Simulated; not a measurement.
# AlH4+ (singlet): one geometry, many settings at distance H2–H3 = 1.396 Å

Aim: run AlH4+ (singlet) at one geometry under a spread of methods and options, and see what each costs and gives.

The runs use an electronic-structure code, Gaussian basis; the settings change from run to run.

52 further runs of the same task are left out: 33 for a known fault of the program, 1 for a mislabelled method, 13 that didn't finish, 5 set aside as unsound or not needed.

### 1 The geometry

The geometry derives from a PBE0/def2-TZVP stationary point (not a proven minimum). One bond is set to the value named and the two fragments are kept rigid.

5 atoms, charge 1, spin multiplicity 1.

Atoms are counted from 1 here; the program's logs count them from 0.

Bond lengths: Al1–H4 1.552 Å, Al1–H5 1.552 Å. Angles: H4–Al1–H5 164.0°.

### 2 MP2 on UHF/cc-pVDZ

File in.yaml:

```yaml
crystal:
  periodic: [false, false, false]
  atoms:
    - {symbol: Al, position_ang: [0.000000, -0.020359, -0.118619]}
    - {symbol: H, position_ang: [0.000001, -0.405152, 1.922431]}
    - {symbol: H, position_ang: [-0.000001, 0.990848, 1.922431]}
    - {symbol: H, position_ang: [-0.000002, 1.516576, -0.334770]}
    - {symbol: H, position_ang: [0.000002, -1.557294, -0.334771]}
basis:
  gaussian: {orbitals: cc-pVDZ}
total_charge: 1
magnetization: {spin_polarized: true, initial_magnetization: 0}
correlation: {method: mp2, electrons: outside_noble_gas}
```

Command:

```
$ dft run in.yaml --threads 1 --pin off --events-out ev --progress --plain --max-ram 2393MiB
```

The program printed:

```text
Functional definition: HF
  name "HF"
  cite "Fock, Z. Phys. 61, 126 (1930) doi:10.1007/BF01340294"
  parent pbe
  exchange = exact_x
  correlation = 0
355 factors; integrals over basis functions are off by at most 1.5e-3 eV
mean field evaluation 1: about -6634.3398 eV, gradient 5.5e0 eV
mean field evaluation 2: about -6634.3404 eV, gradient 5.5e0 eV
mean field evaluation 4: about -6634.7229 eV, gradient 1.5e-1 eV
mean field evaluation 8: about -6634.7232 eV, gradient 3.2e-5 eV
mean field evaluation 16: about -6634.7669 eV, gradient 8.9e-6 eV
mean field -6634.76693895 eV, -243.8231877997 hartree, gradient 8.8e-6 eV, S^2 0.206772; 3 other end points of the search recorded, 0 dependent functions left out
5 core orbitals not correlated: weight in the atoms' cores, before any rotation towards them, 1.000 or more for the frozen orbitals, at most 0.000 for the correlated occupied ones
reference -6634.76693895 eV, -243.8231877997 hartree; 3, 3 occupied and 30, 30 virtual orbitals, 355 factors
second order -2.11453697 eV of doubles, -0.00000000 eV of singles
Total energy: -6636.88147592 eV, -243.9008956001 hartree
```

Wall time 0.24 s (1 thread of Arm Neoverse V1, shared host).

From the report: ⟨S²⟩ of the determinant 0.207 (pure singlet: 0.00).

### 3 CCSD on UHF/6-31G

Changes to in.yaml since step 2:

```diff
@@ -9,5 +9,6 @@
 basis:
-  gaussian: {orbitals: cc-pVDZ}
+  gaussian: {orbitals: 6-31G}
 total_charge: 1
 magnetization: {spin_polarized: true, initial_magnetization: 0}
-correlation: {method: mp2, electrons: outside_noble_gas}
+correlation: {method: ccsd, electrons: outside_noble_gas}
+scf: {lower_state_search: off}
```

Launched as before.

The program printed, cut to the lines that bear on the results:

```text
Functional definition: HF
  name "HF"
  cite "Fock, Z. Phys. 61, 126 (1930) doi:10.1007/BF01340294"
  parent pbe
[...]
267 factors; integrals over basis functions are off by at most 6.1e-4 eV
[...]
mean field -6633.44068405 eV, -243.7744488313 hartree, gradient 8.7e-7 eV, S^2 0.000000; 0 other end points of the search recorded, 0 dependent functions left out
5 core orbitals not correlated: weight in the atoms' cores, before any rotation towards them, 1.000 or more for the frozen orbitals, at most 0.000 for the correlated occupied ones
reference -6633.44068405 eV, -243.7744488313 hartree; 3, 3 occupied and 13, 13 virtual orbitals, 267 factors
second order -1.54672753 eV of doubles, -0.00000000 eV of singles
cycle   1  -2.02757669 eV  change   -4.8e-1 eV  update   7.5e-2
[...]
cycle  10  -2.38772751 eV  change    9.3e-7 eV  update   2.2e-6
Total energy: -6635.82841156 eV, -243.8621961990 hartree
Checks for a lower state left out: stability, starts, cluster_reference, orbital_swaps, neighbouring_geometries, increment
```

Wall time 0.21 s (1 thread of Arm Neoverse V1, shared host).

From the report: ⟨S²⟩ of the determinant 0.000 (pure singlet: 0.00); correlation -2.3877 eV; T1 0.016; largest double amplitude 0.08.

### 4 CCSD(T) on RHF/cc-pVDZ

Changes to in.yaml since step 3:

```diff
@@ -9,6 +9,5 @@
 basis:
-  gaussian: {orbitals: 6-31G}
+  gaussian: {orbitals: cc-pVDZ}
 total_charge: 1
-magnetization: {spin_polarized: true, initial_magnetization: 0}
-correlation: {method: ccsd, electrons: outside_noble_gas}
-scf: {lower_state_search: off}
+magnetization: {spin_polarized: false}
+correlation: {method: ccsd_t, electrons: valence}
```

The command is unchanged.

The program printed, cut to the lines that bear on the results:

```text
Functional definition: HF
  name "HF"
  cite "Fock, Z. Phys. 61, 126 (1930) doi:10.1007/BF01340294"
  parent pbe
[...]
355 factors; integrals over basis functions are off by at most 1.5e-3 eV
[...]
mean field -6634.72322209 eV, -243.8215812350 hartree, gradient 2.3e-6 eV, S^2 0.000000; 0 other end points of the search recorded, 0 dependent functions left out; unrestricted orbitals would lower it
[...]
5 core orbitals not correlated: weight in the atoms' cores, before any rotation towards them, 1.000 or more for the frozen orbitals, at most 0.000 for the correlated occupied ones
reference -6634.72322209 eV, -243.8215812350 hartree; 3, 3 occupied and 30, 30 virtual orbitals, 355 factors
second order -2.38377024 eV of doubles, -0.00000000 eV of singles
cycle   1  -2.94605997 eV  change   -5.6e-1 eV  update   7.0e-2
[...]
cycle  10  -3.27146108 eV  change    5.4e-6 eV  update   3.0e-6
perturbative correction -0.03870888 eV, -0.0014225253 hartree
Total energy: -6638.03339206 eV, -243.9432277375 hartree
```

Wall time 0.3 s (1 thread of Arm Neoverse V1, shared host).

From the report: correlation -3.3102 eV; T1 0.015; largest double amplitude 0.12.

### 5 CCSD(T) on RHF/cc-pVTZ

Changes to in.yaml since step 4:

```diff
@@ -9,5 +9,6 @@
 basis:
-  gaussian: {orbitals: cc-pVDZ}
+  gaussian: {orbitals: cc-pVTZ}
 total_charge: 1
 magnetization: {spin_polarized: false}
-correlation: {method: ccsd_t, electrons: valence}
+correlation: {method: ccsd_t, electrons: outside_noble_gas, diis_vectors: 4}
+scf: {omitted_lower_state_checks: [cluster_reference]}
```

Launched as before.

The program printed, cut to the lines that bear on the results:

```text
Functional definition: HF
  name "HF"
  cite "Fock, Z. Phys. 61, 126 (1930) doi:10.1007/BF01340294"
  parent pbe
[...]
514 factors; integrals over basis functions are off by at most 1.9e-3 eV
[...]
mean field -6635.10949900 eV, -243.8357766495 hartree, gradient 1.9e-6 eV, S^2 0.000000; 0 other end points of the search recorded, 0 dependent functions left out; unrestricted orbitals would lower it
5 core orbitals not correlated: weight in the atoms' cores, before any rotation towards them, 1.000 or more for the frozen orbitals, at most 0.000 for the correlated occupied ones
reference -6635.10949900 eV, -243.8357766495 hartree; 3, 3 occupied and 82, 82 virtual orbitals, 514 factors
second order -2.80981488 eV of doubles, -0.00000000 eV of singles
cycle   1  -3.33382136 eV  change   -5.2e-1 eV  update   6.8e-2
[...]
cycle  12  -3.65708817 eV  change   -1.5e-6 eV  update   1.4e-6
perturbative correction -0.05209718 eV, -0.0019145362 hartree
Total energy: -6638.81868436 eV, -243.9720866973 hartree
Checks for a lower state left out: cluster_reference
```

Wall time 1.1 s (1 thread of Arm Neoverse V1, shared host).

From the report: correlation -3.7092 eV; T1 0.014; largest double amplitude 0.11.

### 6 BCCD on UHF/cc-pVDZ

Changes to in.yaml since step 5:

```diff
@@ -9,6 +9,6 @@
 basis:
-  gaussian: {orbitals: cc-pVTZ}
+  gaussian: {orbitals: cc-pVDZ}
 total_charge: 1
-magnetization: {spin_polarized: false}
-correlation: {method: ccsd_t, electrons: outside_noble_gas, diis_vectors: 4}
-scf: {omitted_lower_state_checks: [cluster_reference]}
+magnetization: {spin_polarized: true, initial_magnetization: 0}
+correlation: {method: bccd, electrons: valence, diis_vectors: 12}
+scf: {lower_state_search: light}
```

Launched as before.

The program printed, cut to the lines that bear on the results:

```text
Functional definition: HF
  name "HF"
  cite "Fock, Z. Phys. 61, 126 (1930) doi:10.1007/BF01340294"
  parent pbe
[...]
355 factors; integrals over basis functions are off by at most 1.5e-3 eV
[...]
mean field -6634.76693895 eV, -243.8231877997 hartree, gradient 8.8e-6 eV, S^2 0.206772; 4 other end points of the search recorded, 0 dependent functions left out
5 core orbitals not correlated: weight in the atoms' cores, before any rotation towards them, 1.000 or more for the frozen orbitals, at most 0.000 for the correlated occupied ones
reference -6634.76693895 eV, -243.8231877997 hartree; 3, 3 occupied and 30, 30 virtual orbitals, 355 factors
second order -2.11453697 eV of doubles, -0.00000000 eV of singles
cycle   1  -2.66976651 eV  change   -5.6e-1 eV  update   7.6e-2
[...]
cycle  14  -3.22759270 eV  change   -4.1e-6 eV  update   1.5e-6
Total energy: -6637.99453165 eV, -243.9417996437 hartree
```

It took 0.78 s on 1 thread of Arm Neoverse V1, shared host.

From the report: ⟨S²⟩ of the determinant 0.207 (pure singlet: 0.00); correlation -3.2276 eV; largest double amplitude 0.11.

### 7 BCCD on RHF/cc-pVDZ

Changes to in.yaml since step 6:

```diff
@@ -11,4 +11,4 @@
 total_charge: 1
-magnetization: {spin_polarized: true, initial_magnetization: 0}
-correlation: {method: bccd, electrons: valence, diis_vectors: 12}
-scf: {lower_state_search: light}
+magnetization: {spin_polarized: false}
+correlation: {method: bccd, electrons: valence, diis_vectors: 4}
+scf: {lower_state_search: full}
```

Launched as before.

The program printed, cut to the lines that bear on the results:

```text
Functional definition: HF
  name "HF"
  cite "Fock, Z. Phys. 61, 126 (1930) doi:10.1007/BF01340294"
  parent pbe
[...]
355 factors; integrals over basis functions are off by at most 1.5e-3 eV
[...]
mean field -6634.72322209 eV, -243.8215812350 hartree, gradient 2.3e-6 eV, S^2 0.000000; 0 other end points of the search recorded, 0 dependent functions left out; unrestricted orbitals would lower it
[...]
5 core orbitals not correlated: weight in the atoms' cores, before any rotation towards them, 1.000 or more for the frozen orbitals, at most 0.000 for the correlated occupied ones
reference -6634.72322209 eV, -243.8215812350 hartree; 3, 3 occupied and 30, 30 virtual orbitals, 355 factors
second order -2.38377024 eV of doubles, -0.00000000 eV of singles
cycle   1  -2.95503061 eV  change   -5.7e-1 eV  update   7.0e-2
[...]
cycle  12  -3.27131385 eV  change   -1.5e-6 eV  update   1.2e-6
Total energy: -6637.99453595 eV, -243.9417998018 hartree
```

Run time: 0.39 s. Hardware: 1 thread of Arm Neoverse V1, shared host.

From the report: correlation -3.2713 eV; largest double amplitude 0.11.

### 8 CASCI(4,2)/cc-pVDZ

Changes to in.yaml since step 7:

```diff
@@ -11,4 +11,3 @@
 total_charge: 1
-magnetization: {spin_polarized: false}
-correlation: {method: bccd, electrons: valence, diis_vectors: 4}
-scf: {lower_state_search: full}
+correlation: {active_space: {window: {electrons: 4, orbitals: 2}, fixed_orbitals: true}}
+accuracy: high
```

Same command.

The program printed:

```text
Functional definition: HF
  name "HF"
  cite "Fock, Z. Phys. 61, 126 (1930) doi:10.1007/BF01340294"
  parent pbe
  exchange = exact_x
  correlation = 0
819 factors; integrals over basis functions are off by at most 3.9e-9 eV
mean field evaluation 1: about -6634.3410 eV, gradient 7.7e0 eV
mean field evaluation 2: about -6634.3400 eV, gradient 7.7e0 eV
mean field evaluation 4: about -6634.7232 eV, gradient 2.1e-1 eV
mean field evaluation 8: about -6634.7232 eV, gradient 4.3e-4 eV
mean field -6634.72324560 eV, -243.8215820988 hartree, gradient 2.4e-8 eV, S^2 0.000000; 0 other end points of the search recorded, 0 dependent functions left out
reference -6634.72324560 eV, -243.8215820988 hartree; 8, 8 occupied and 30, 30 virtual orbitals, 819 factors
state -6634.72324560 eV, -243.8215820988 hartree
Total energy: -6634.72324560 eV, -243.8215820988 hartree
```

It took 0.33 s on 1 thread of Arm Neoverse V1, shared host.

From the report: 1 determinant; active occupations 2.00, 2.00. With so small a space the active step adds no correlation: the energy is the mean field's.

### 9 HF/cc-pVDZ

Changes to in.yaml since step 8:

```diff
@@ -11,3 +11,5 @@
 total_charge: 1
-correlation: {active_space: {window: {electrons: 4, orbitals: 2}, fixed_orbitals: true}}
-accuracy: high
+magnetization: {spin_polarized: false}
+hamiltonian: {xc: hf}
+scf: {lower_state_search: off}
+output: {forces: true, orbitals: {seedname: orbitals}}
```

The command is unchanged.

The program printed, cut to the lines that bear on the results:

```text
Functional definition: HF
  name "HF"
  cite "Fock, Z. Phys. 61, 126 (1930) doi:10.1007/BF01340294"
  parent pbe
[...]
355 factors; integrals over basis functions are off by at most 1.5e-3 eV
[...]
mean field -6634.72322209 eV, -243.8215812350 hartree, gradient 2.3e-6 eV, S^2 0.000000; 0 other end points of the search recorded, 0 dependent functions left out
[...]
reference -6634.72322209 eV, -243.8215812350 hartree; 8, 8 occupied and 30, 30 virtual orbitals, 355 factors
Total energy: -6634.72322209 eV, -243.8215812350 hartree
Atom 0 at     0.000000    -0.020359    -0.118619 Å, force    -0.000000     0.337593     0.386052 eV/Å
Atom 1 at     0.000001    -0.405152     1.922431 Å, force    -0.000006     4.557438     0.117497 eV/Å
Atom 2 at    -0.000001     0.990848     1.922431 Å, force     0.000006    -4.873695    -0.156806 eV/Å
Atom 3 at    -0.000002     1.516576    -0.334770 Å, force     0.000000    -0.078691    -0.315573 eV/Å
Atom 4 at     0.000002    -1.557294    -0.334771 Å, force    -0.000000     0.057355    -0.031170 eV/Å
Dipole moment:    -0.000000     0.088485     0.328785 e Å
Checks for a lower state left out: stability, starts, cluster_reference, orbital_swaps, neighbouring_geometries, increment
```

Run time: 0.21 s. Hardware: 1 thread of Arm Neoverse V1, shared host.

### 10 BCCD on RHF/def2-mTZVP

Changes to in.yaml since step 9:

```diff
@@ -9,7 +9,6 @@
 basis:
-  gaussian: {orbitals: cc-pVDZ}
+  gaussian: {orbitals: def2-mTZVP}
 total_charge: 1
 magnetization: {spin_polarized: false}
-hamiltonian: {xc: hf}
-scf: {lower_state_search: off}
-output: {forces: true, orbitals: {seedname: orbitals}}
+correlation: {method: bccd, electrons: valence}
+output: {forces: true}
```

Launched as before.

The program printed, cut to the lines that bear on the results:

```text
Functional definition: HF
  name "HF"
  cite "Fock, Z. Phys. 61, 126 (1930) doi:10.1007/BF01340294"
  parent pbe
[...]
340 factors; integrals over basis functions are off by at most 6.5e-4 eV
[...]
mean field -6634.47881327 eV, -243.8125993766 hartree, gradient 8.7e-7 eV, S^2 0.000000; 0 other end points of the search recorded, 0 dependent functions left out; unrestricted orbitals would lower it
[...]
5 core orbitals not correlated: weight in the atoms' cores, before any rotation towards them, 1.000 or more for the frozen orbitals, at most 0.000 for the correlated occupied ones
reference -6634.47881327 eV, -243.8125993766 hartree; 3, 3 occupied and 26, 26 virtual orbitals, 340 factors
second order -1.79008567 eV of doubles, -0.00000000 eV of singles
cycle   1  -2.29944805 eV  change   -5.1e-1 eV  update   7.5e-2
[...]
cycle  11  -2.65343917 eV  change    1.2e-6 eV  update   1.1e-6
[...]
Total energy: -6637.13225244 eV, -243.9101114674 hartree
Atom 0 at     0.000000    -0.020359    -0.118619 Å, force    -0.000000     0.334727     0.300432 eV/Å
Atom 1 at     0.000001    -0.405152     1.922431 Å, force    -0.000005     3.429819     0.064189 eV/Å
Atom 2 at    -0.000001     0.990848     1.922431 Å, force     0.000005    -3.699296    -0.090543 eV/Å
Atom 3 at    -0.000002     1.516576    -0.334770 Å, force    -0.000000     0.100051    -0.273562 eV/Å
Atom 4 at     0.000002    -1.557294    -0.334771 Å, force     0.000000    -0.165301    -0.000516 eV/Å
Dipole moment:    -0.000000     0.040816     0.250958 e Å
```

Wall time 0.54 s (1 thread of Arm Neoverse V1, shared host).

From the report: correlation -2.6534 eV; largest double amplitude 0.12.

### 11 All runs side by side

Where basis and cores are those of an earlier FCI/cc-pVDZ run (-6638.0474 eV), and the state is the same kind, the miss against it is given.

| level | correlated | functions | energy (eV) | from FCI (meV) | time |
| --- | --- | --- | --- | --- | --- |
| MP2 on UHF/cc-pVDZ | outside noble gas | 38 | -6636.8815 | 1165.9 | 0.24 s |
| CCSD on UHF/6-31G | outside noble gas | 21 | -6635.8284 |  | 0.21 s |
| CCSD(T) on RHF/cc-pVDZ | valence | 38 | -6638.0334 | 14.0 | 0.3 s |
| CCSD(T) on RHF/cc-pVTZ | outside noble gas | 90 | -6638.8187 |  | 1.1 s |
| BCCD on UHF/cc-pVDZ | valence | 38 | -6637.9945 | 52.9 | 0.78 s |
| BCCD on RHF/cc-pVDZ | valence | 38 | -6637.9945 | 52.9 | 0.39 s |
| CASCI(4,2)/cc-pVDZ |  | 38 | -6634.7232 | 3324.2 | 0.33 s |
| HF/cc-pVDZ |  | 38 | -6634.7232 | 3324.2 | 0.21 s |
| BCCD on RHF/def2-mTZVP | valence | 34 | -6637.1323 |  | 0.54 s |

### 12 Results

| quantity | value |
| --- | --- |
| runs | 9 |
| quickest | CCSD on UHF/6-31G, 0.21 s |
| slowest | CCSD(T) on RHF/cc-pVTZ, 1.1 s |

Total energies in different bases, with other cores or another treatment of relativity can't be set against each other. CCSD(T) on RHF/cc-pVTZ took 5 times as long as CCSD on UHF/6-31G; the jobs differ in more than the method. Among the correlated runs with a miss given, it spans +14 to +1166 meV. Hartree-Fock, CASSCF and CASCI lack dynamic correlation by design.
